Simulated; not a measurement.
# NH4 (doublet): one geometry, many settings at distance N1–H4 along a hydrogen transfer = 1.126 Å

Aim: run NH4 (doublet) at one geometry under a spread of methods and options, and see what each costs and gives.

Program: an electronic-structure code, Gaussian basis. Level of theory: the settings change from run to run. These are calculated values, not measurements.

6 further runs of the same task are left out: 1 for a mislabelled method, 5 that didn't finish.

## Step 1: What is computed

The geometry derives from fragments relaxed apart (PBE0/def2-TZVP) and kept rigid, so it is no stationary point. A hydrogen atom is moved between rigid fragments.

5 atoms, charge 0, spin multiplicity 2.

Atoms are counted from 1 here; the program's logs count them from 0.

Bond lengths: N1–H2 1.012 Å, N1–H3 1.012 Å, N1–H4 1.126 Å. Angles: H2–N1–H3 107.1°, H2–N1–H4 107.1°, H3–N1–H4 107.1°.

## Step 2: NEVPT2(1,8)/6-31G*

The input, in.yaml:

```yaml
crystal:
  periodic: [false, false, false]
  atoms:
    - {symbol: N, position_ang: [-0.142735, -0.031601, -0.049186]}
    - {symbol: H, position_ang: [-0.440015, 0.936233, -0.049186]}
    - {symbol: H, position_ang: [-0.440014, -0.433900, 0.831073]}
    - {symbol: H, position_ang: [0.983265, -0.031600, -0.049187]}
    - {symbol: H, position_ang: [1.880265, -0.031600, -0.049187]}
basis:
  gaussian: {orbitals: "6-31G*"}
magnetization: {spin_polarized: false, initial_magnetization: 1}
hamiltonian: {pseudopotentials: {relativity: scalar}}
correlation: {method: sc_nevpt2, electrons: valence, active_space: {window: {electrons: 1, orbitals: 8}}}
```

Run with:

```
$ dft run in.yaml --threads 1 --pin off --events-out ev --progress --plain --max-ram 2393MiB
```

The program printed:

```text
Functional definition: HF
  name "HF"
  cite "Fock, Z. Phys. 61, 126 (1930) doi:10.1007/BF01340294"
  parent pbe
  exchange = exact_x
  correlation = 0
265 factors; integrals over basis functions are off by at most 8.1e-4 eV
mean field evaluation 1: about -1540.3993 eV, gradient 2.3e1 eV
mean field evaluation 2: about -1540.3985 eV, gradient 2.3e1 eV
mean field evaluation 4: about -1541.6508 eV, gradient 2.4e0 eV
mean field evaluation 8: about -1541.6973 eV, gradient 1.6e-1 eV
mean field -1541.69769659 eV, -56.6563453494 hartree, gradient 2.7e-6 eV, S^2 0.750000; 0 other end points of the search recorded, 0 dependent functions left out
reference -1541.69769659 eV, -56.6563453494 hartree; 6, 5 occupied and 17, 18 virtual orbitals, 265 factors
state -1541.69769659 eV, -56.6563453494 hartree
state -1541.69769659 eV, -56.6563453494 hartree; corrected -1546.51080584 eV, -56.8332238521 hartree
WARN: 7 active orbitals are nearly empty or full. The corrections depend on them more than the energy does, and are more stable in an active space without them
Total energy: -1546.51080584 eV, -56.8332238521 hartree
Relativity: scalar
```

Run time: 0.27 s. Hardware: 1 thread of Arm Neoverse V1, shared host.

From the report: 6 determinants; active occupations 1.00, 0.00, 0.00, 0.00, 0.00, 0.00, 0.00, 0.00. The report marks this result as in doubt.

## Step 3: CASCI(5,7)/6-31G

Changes to in.yaml since step 2:

```diff
@@ -9,5 +9,4 @@
 basis:
-  gaussian: {orbitals: "6-31G*"}
+  gaussian: {orbitals: 6-31G}
 magnetization: {spin_polarized: false, initial_magnetization: 1}
-hamiltonian: {pseudopotentials: {relativity: scalar}}
-correlation: {method: sc_nevpt2, electrons: valence, active_space: {window: {electrons: 1, orbitals: 8}}}
+correlation: {active_space: {window: {electrons: 5, orbitals: 7}, fixed_orbitals: true, states: [{multiplicity: 2, weights: [0.5, 1, 0.5, 1]}, {multiplicity: 4, weights: [1]}], root: 0}}
```

The command is unchanged.

The program printed:

```text
Functional definition: HF
  name "HF"
  cite "Fock, Z. Phys. 61, 126 (1930) doi:10.1007/BF01340294"
  parent pbe
  exchange = exact_x
  correlation = 0
394 factors; integrals over basis functions are off by at most 4.9e-8 eV
mean field evaluation 1: about -1539.1035 eV, gradient 2.2e1 eV
mean field evaluation 2: about -1539.1023 eV, gradient 2.2e1 eV
mean field evaluation 4: about -1540.3315 eV, gradient 2.3e0 eV
mean field evaluation 8: about -1540.3781 eV, gradient 9.6e-2 eV
mean field evaluation 16: about -1540.1935 eV, gradient 3.8e0 eV
mean field -1540.37822455 eV, -56.6078556463 hartree, gradient 3.2e-6 eV, S^2 0.750000; 1 other end points of the search recorded, 0 dependent functions left out
reference -1540.37822455 eV, -56.6078556463 hartree; 6, 5 occupied and 11, 12 virtual orbitals, 394 factors
state -1540.61349796 eV, -56.6165017848 hartree
state -1537.21608032 eV, -56.4916489894 hartree
state -1532.11438740 eV, -56.3041652326 hartree
state -1531.50808210 eV, -56.2818839237 hartree
state -1532.30762603 eV, -56.3112666213 hartree
Total energy: -1540.61349796 eV, -56.6165017848 hartree
```

Wall time 0.15 s (1 thread of Arm Neoverse V1, shared host).

From the report: 365 determinants; active occupations (of the averaged states) 1.99, 1.25, 1.11, 0.62, 0.01, 0.01, 0.00.

## Step 4: MRCISD+Q(1,7)/6-31G

Changes to in.yaml since step 3:

```diff
@@ -11,2 +11,2 @@
 magnetization: {spin_polarized: false, initial_magnetization: 1}
-correlation: {active_space: {window: {electrons: 5, orbitals: 7}, fixed_orbitals: true, states: [{multiplicity: 2, weights: [0.5, 1, 0.5, 1]}, {multiplicity: 4, weights: [1]}], root: 0}}
+correlation: {method: fic_mrcisd_q, electrons: outside_noble_gas, active_space: {window: {electrons: 1, orbitals: 7}}}
```

The command is unchanged.

The program printed, shortened:

```text
Functional definition: HF
  name "HF"
  cite "Fock, Z. Phys. 61, 126 (1930) doi:10.1007/BF01340294"
  parent pbe
[...]
260 factors; integrals over basis functions are off by at most 5.9e-4 eV
[...]
mean field -1540.37821427 eV, -56.6078552686 hartree, gradient 3.2e-6 eV, S^2 0.750000; 1 other end points of the search recorded, 0 dependent functions left out
reference -1540.37821427 eV, -56.6078552686 hartree; 6, 5 occupied and 11, 12 virtual orbitals, 260 factors
state -1540.37821427 eV, -56.6078552686 hartree
contracted CI cycle   1: correlation 0.00000000 eV, 0.0000000000 hartree, residual 1.69e1 eV
contracted CI cycle   2: correlation -3.55811676 eV, -0.1307583792 hartree, residual 3.17e0 eV
contracted CI cycle   3: correlation -3.72830581 eV, -0.1370127113 hartree, residual 7.88e-1 eV
contracted CI cycle   4: correlation -3.74015612 eV, -0.1374482022 hartree, residual 2.23e-1 eV
contracted CI cycle   5: correlation -3.74138721 eV, -0.1374934441 hartree, residual 9.06e-2 eV
contracted CI cycle   6: correlation -3.74164424 eV, -0.1375028898 hartree, residual 4.30e-2 eV
contracted CI cycle   7: correlation -3.74169614 eV, -0.1375047968 hartree, residual 1.75e-2 eV
contracted CI cycle   8: correlation -3.74170279 eV, -0.1375050413 hartree, residual 4.95e-3 eV
contracted CI cycle   9: correlation -3.74170328 eV, -0.1375050591 hartree, residual 1.40e-3 eV
contracted CI cycle  10: correlation -3.74170332 eV, -0.1375050606 hartree, residual 3.84e-4 eV
state -1540.37821427 eV, -56.6078552686 hartree; corrected -1544.34155665 eV, -56.7535054146 hartree
WARN: 6 active orbitals are nearly empty or full. The corrections depend on them more than the energy does, and are more stable in an active space without them
Total energy: -1544.34155665 eV, -56.7535054146 hartree
```

It took 0.9 s on 1 thread of Arm Neoverse V1, shared host.

From the report: 5 determinants; active occupations 1.00, 0.00, 0.00, 0.00, 0.00, 0.00, 0.00. The report marks this result as in doubt.

## Step 5: NEVPT2(3,3)/6-31G

Changes to in.yaml since step 4:

```diff
@@ -11,2 +11,4 @@
 magnetization: {spin_polarized: false, initial_magnetization: 1}
-correlation: {method: fic_mrcisd_q, electrons: outside_noble_gas, active_space: {window: {electrons: 1, orbitals: 7}}}
+hamiltonian: {pseudopotentials: {relativity: scalar}}
+correlation: {method: sc_nevpt2, electrons: outside_noble_gas, active_space: {window: {electrons: 3, orbitals: 3}}}
+output: {forces: true}
```

Launched as before.

The program printed, shortened:

```text
Functional definition: HF
  name "HF"
  cite "Fock, Z. Phys. 61, 126 (1930) doi:10.1007/BF01340294"
  parent pbe
[...]
260 factors; integrals over basis functions are off by at most 5.9e-4 eV
[...]
mean field -1541.12541380 eV, -56.6353143448 hartree, gradient 3.2e-6 eV, S^2 0.750000; 1 other end points of the search recorded, 0 dependent functions left out
reference -1541.12541380 eV, -56.6353143448 hartree; 6, 5 occupied and 11, 12 virtual orbitals, 260 factors
state -1541.84510388 eV, -56.6617624675 hartree
state -1541.84510388 eV, -56.6617624675 hartree; corrected -1544.75041332 eV, -56.7685306200 hartree
[...]
Total energy: -1544.75041332 eV, -56.7685306200 hartree
Relativity: scalar
Atom 0 at    -0.142735    -0.031601    -0.049186 Å, force    -0.813755    -0.085134    -0.132511 eV/Å
Atom 1 at    -0.440015     0.936233    -0.049186 Å, force    -0.070797     0.655651    -0.246535 eV/Å
Atom 2 at    -0.440014    -0.433900     0.831073 Å, force    -0.070796    -0.496762     0.493847 eV/Å
Atom 3 at     0.983265    -0.031600    -0.049187 Å, force    -1.556621    -0.174365    -0.271399 eV/Å
Atom 4 at     1.880265    -0.031600    -0.049187 Å, force     2.511969     0.100609     0.156597 eV/Å
Dipole moment:     0.018925     0.235537     0.366617 e Å
```

Wall time 0.21 s (1 thread of Arm Neoverse V1, shared host).

From the report: 9 determinants; active occupations 1.97, 1.00, 0.03.

## Step 6: MP2 on ROHF/6-31G*

Changes to in.yaml since step 5:

```diff
@@ -9,6 +9,6 @@
 basis:
-  gaussian: {orbitals: 6-31G}
+  gaussian: {orbitals: "6-31G*"}
 magnetization: {spin_polarized: false, initial_magnetization: 1}
-hamiltonian: {pseudopotentials: {relativity: scalar}}
-correlation: {method: sc_nevpt2, electrons: outside_noble_gas, active_space: {window: {electrons: 3, orbitals: 3}}}
+correlation: {method: mp2, electrons: all}
+accuracy: high
 output: {forces: true}
```

Same command.

The program printed, shortened:

```text
Functional definition: HF
  name "HF"
  cite "Fock, Z. Phys. 61, 126 (1930) doi:10.1007/BF01340294"
  parent pbe
[...]
466 factors; integrals over basis functions are off by at most 1.7e-9 eV
[...]
mean field -1540.95384115 eV, -56.6290091662 hartree, gradient 2.2e-8 eV, S^2 0.750000; 0 other end points of the search recorded, 0 dependent functions left out
[...]
reference -1540.95384115 eV, -56.6290091662 hartree; 6, 5 occupied and 17, 18 virtual orbitals, 466 factors
second order -4.97552678 eV of doubles, -0.12430926 eV of singles
[...]
Total energy: -1546.05367719 eV, -56.8164246838 hartree
Atom 0 at    -0.142735    -0.031601    -0.049186 Å, force    -0.865451    -0.454079    -0.706777 eV/Å
Atom 1 at    -0.440015     0.936233    -0.049186 Å, force     0.141571     0.447445     0.120636 eV/Å
Atom 2 at    -0.440014    -0.433900     0.831073 Å, force     0.141571    -0.076269     0.457103 eV/Å
Atom 3 at     0.983265    -0.031600    -0.049187 Å, force    -1.677127    -0.025301    -0.039380 eV/Å
Atom 4 at     1.880265    -0.031600    -0.049187 Å, force     2.259435     0.108204     0.168418 eV/Å
Dipole moment:    -0.001558     0.202044     0.314484 e Å
```

Wall time 0.3 s (1 thread of Arm Neoverse V1, shared host).

## Step 7: CCSDT(Q)/B on ROHF/6-31G

Changes to in.yaml since step 6:

```diff
@@ -9,6 +9,4 @@
 basis:
-  gaussian: {orbitals: "6-31G*"}
+  gaussian: {orbitals: 6-31G, point_charges: [{charge: 1.00, position_ang: [5.357, -0.769, -0.796]}]}
 magnetization: {spin_polarized: false, initial_magnetization: 1}
-correlation: {method: mp2, electrons: all}
-accuracy: high
-output: {forces: true}
+correlation: {method: ccsdt_q_b, electrons: valence}
```

The command is unchanged.

The program printed, shortened:

```text
Functional definition: HF
  name "HF"
  cite "Fock, Z. Phys. 61, 126 (1930) doi:10.1007/BF01340294"
  parent pbe
[...]
394 factors; integrals over basis functions are off by at most 4.9e-8 eV
[...]
mean field -1540.45577846 eV, -56.6107057000 hartree, gradient 7.0e-7 eV, S^2 0.750000; 1 other end points of the search recorded, 0 dependent functions left out
1 core orbitals not correlated: weight in the atoms' cores, before any rotation towards them, 1.000 or more for the frozen orbitals, at most 0.000 for the correlated occupied ones
reference -1540.45577846 eV, -56.6107057000 hartree; 5, 4 occupied and 11, 12 virtual orbitals, 394 factors
second order -3.43056117 eV of doubles, -0.13558426 eV of singles
cycle   1  -3.78043767 eV  change   -2.1e-1 eV  update   5.0e-2
[...]
cycle  16  -4.03900621 eV  change    3.4e-7 eV  update   4.4e-7
perturbative correction -0.00907899 eV, -0.0003336467 hartree
Total energy: -1544.50386366 eV, -56.7594700873 hartree
```

Run time: 0.93 s. Hardware: 1 thread of Arm Neoverse V1, shared host.

From the report: correlation -4.0481 eV; T1 0.028; largest double amplitude 0.05.

## Step 8: NEVPT4(SD)(7,5)/6-31G*

Changes to in.yaml since step 7:

```diff
@@ -9,4 +9,5 @@
 basis:
-  gaussian: {orbitals: 6-31G, point_charges: [{charge: 1.00, position_ang: [5.357, -0.769, -0.796]}]}
+  gaussian: {orbitals: "6-31G*"}
 magnetization: {spin_polarized: false, initial_magnetization: 1}
-correlation: {method: ccsdt_q_b, electrons: valence}
+correlation: {method: fic_nevpt4_sd, electrons: all, active_space: {window: {electrons: 7, orbitals: 5}, states: [{multiplicity: 2, weights: [0.5, 1, 0.5]}, {multiplicity: 4, weights: [1]}]}}
+accuracy: high
```

Launched as before.

The program printed, shortened:

```text
Functional definition: HF
  name "HF"
  cite "Fock, Z. Phys. 61, 126 (1930) doi:10.1007/BF01340294"
  parent pbe
[...]
466 factors; integrals over basis functions are off by at most 1.7e-9 eV
[...]
mean field -1540.95384115 eV, -56.6290091662 hartree, gradient 2.2e-8 eV, S^2 0.750000; 0 other end points of the search recorded, 0 dependent functions left out
reference -1540.95384115 eV, -56.6290091662 hartree; 6, 5 occupied and 17, 18 virtual orbitals, 466 factors
state -1540.61392320 eV, -56.6165174119 hartree
state -1537.93448699 eV, -56.5180499475 hartree
state -1533.24291849 eV, -56.3456379850 hartree
state -1540.61392320 eV, -56.6165174119 hartree; corrected -1546.41139050 eV, -56.8295704055 hartree
state -1537.93448699 eV, -56.5180499475 hartree; corrected -1543.29444006 eV, -56.7150245898 hartree
state -1533.24291849 eV, -56.3456379850 hartree; corrected -1538.51924262 eV, -56.5395393206 hartree
state -1533.13495474 eV, -56.3416703904 hartree
state -1533.13495474 eV, -56.3416703904 hartree; corrected -1538.42676110 eV, -56.5361406872 hartree
Total energy: -1541.39550591 eV, -56.6452400467 hartree
```

Run time: 0.81 s. Hardware: 1 thread of Arm Neoverse V1, shared host.

From the report: 50 determinants; active occupations (of the averaged states) 2.00, 1.99, 1.32, 1.19, 0.50.

## Step 9: CCSDT(Q)/B on ROHF/STO-3G

Changes to in.yaml since step 8:

```diff
@@ -9,5 +9,6 @@
 basis:
-  gaussian: {orbitals: "6-31G*"}
+  gaussian: {orbitals: STO-3G}
 magnetization: {spin_polarized: false, initial_magnetization: 1}
-correlation: {method: fic_nevpt4_sd, electrons: all, active_space: {window: {electrons: 7, orbitals: 5}, states: [{multiplicity: 2, weights: [0.5, 1, 0.5]}, {multiplicity: 4, weights: [1]}]}}
+correlation: {method: ccsdt_q_b, electrons: all}
 accuracy: high
+scf: {omitted_lower_state_checks: [cluster_reference]}
```

Launched as before.

The program printed, shortened:

```text
Functional definition: HF
  name "HF"
  cite "Fock, Z. Phys. 61, 126 (1930) doi:10.1007/BF01340294"
  parent pbe
[...]
125 factors; integrals over basis functions are off by at most 1.6e-8 eV
[...]
mean field -1520.53196495 eV, -55.8785190584 hartree, gradient 9.5e-8 eV, S^2 0.750000; 0 other end points of the search recorded, 0 dependent functions left out
reference -1520.53196495 eV, -55.8785190584 hartree; 6, 5 occupied and 3, 4 virtual orbitals, 125 factors
second order -1.47504510 eV of doubles, -0.15374640 eV of singles
cycle   1  -2.02053266 eV  change   -3.9e-1 eV  update   4.8e-2
[...]
cycle  20  -2.26016129 eV  change  -3.2e-10 eV  update  8.8e-10
perturbative correction -0.00141814 eV, -0.0000521158 hartree
Total energy: -1522.79354438 eV, -55.9616305696 hartree
Checks for a lower state left out: cluster_reference
```

Run time: 2 s. Hardware: 1 thread of Arm Neoverse V1, shared host.

From the report: correlation -2.2616 eV; T1 0.028; largest double amplitude 0.07.

## Step 10: The runs in one table

Where basis and cores are those of an earlier FCI/6-31G run (-1544.3884 eV), and the state is the same kind, the miss against it is given. † marks a result that the program doubts.

```csv
level,correlated,functions,energy (eV),from FCI (meV),time
"NEVPT2(1,8)/6-31G* (relativity set) †",valence,23,-1546.5108,,0.27 s
"CASCI(5,7)/6-31G (lowest root of an average)",,17,-1540.6135,,0.15 s
"MRCISD+Q(1,7)/6-31G †",outside noble gas,17,-1544.3416,46.8,0.9 s
"NEVPT2(3,3)/6-31G (relativity set)",outside noble gas,17,-1544.7504,,0.21 s
MP2 on ROHF/6-31G*,all,23,-1546.0537,,0.3 s
CCSDT(Q)/B on ROHF/6-31G (beside a point charge),valence,17,-1544.5039,,0.93 s
"NEVPT4(SD)(7,5)/6-31G* (mean of several states)",all,23,-1541.3955,,0.81 s
CCSDT(Q)/B on ROHF/STO-3G,all,9,-1522.7935,,2 s
```

## Step 11: Outcome

```
quantity                                                 value
    runs                                                     8
quickest  CASCI(5,7)/6-31G (lowest root of an average), 0.15 s
 slowest                        CCSDT(Q)/B on ROHF/STO-3G, 2 s
```

In words: Total energies in different bases, with other cores or another treatment of relativity can't be set against each other. CCSDT(Q)/B on ROHF/STO-3G took 13 times as long as CASCI(5,7)/6-31G (lowest root of an average); the jobs differ in more than the method.
